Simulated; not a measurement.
# bcc Ba: how far can PBE be trusted?

Programs: an electronic-structure code.

| property | PBE | LDA | PBEsol | r²SCAN | reference | PBE less reference |
|---|---|---|---|---|---|---|
| lattice parameter a (Å) | 5.021 | 4.757 | 4.881 | 5.070 | 4.995 | +0.52 % |
| bulk modulus (GPa) | 8.7 | 10.2 | 9.2 | 8.4 | 9.3 | -6.5 % |
| cohesive energy (eV/atom) | 1.88 | 2.24 | 2.12 | 2.04 | 1.91 | -0.03 eV/atom |
| elastic constant C11 (GPa) | 11.9 | 14.2 | 12.6 | 12.9 | – | – |
| elastic constant C44 (GPa) | 10.4 | 12.2 | 11.3 | 9.4 | – | – |
| Voigt–Reuss–Hill shear modulus (GPa) | 5.8 | 7.0 | 6.4 | 6.1 | – | – |

It does well for the bulk modulus (-6.5 %), cohesive energy (-0.03 eV/atom). In between: lattice constant a (+0.52 %). Where no measured value is used, PBE differs from r²SCAN by -7.8 % in the elastic constant C11; from r²SCAN by +10.6 % in the elastic constant C44; from r²SCAN by -4.9 % in the Voigt–Reuss–Hill shear modulus.

Called good within 13.5 % for the bulk modulus, 0.10 eV/atom for the cohesive energy.

Called well off clearly beyond 0.50 % for the lattice constant a, 27 % for the bulk modulus, 0.20 eV/atom for the cohesive energy (bounds picked here from the quality of each reference).

The references are measured values: lattice constant a corrected to a static lattice, bulk modulus corrected to a static lattice, cohesive energy corrected to a static lattice.

Unless a row names a cell, each level is at its own relaxed cell.

The program's density-functional and Hartree–Fock values are scalar-relativistic unless marked +SOC, with PAW data made under PBE.

References as tabulated in Csonka et al. (2009), arXiv:0903.4037; Levämäki et al. (2014), arXiv:1402.3671; Mejia-Rodriguez and Trickey (2018), arXiv:1807.09216.
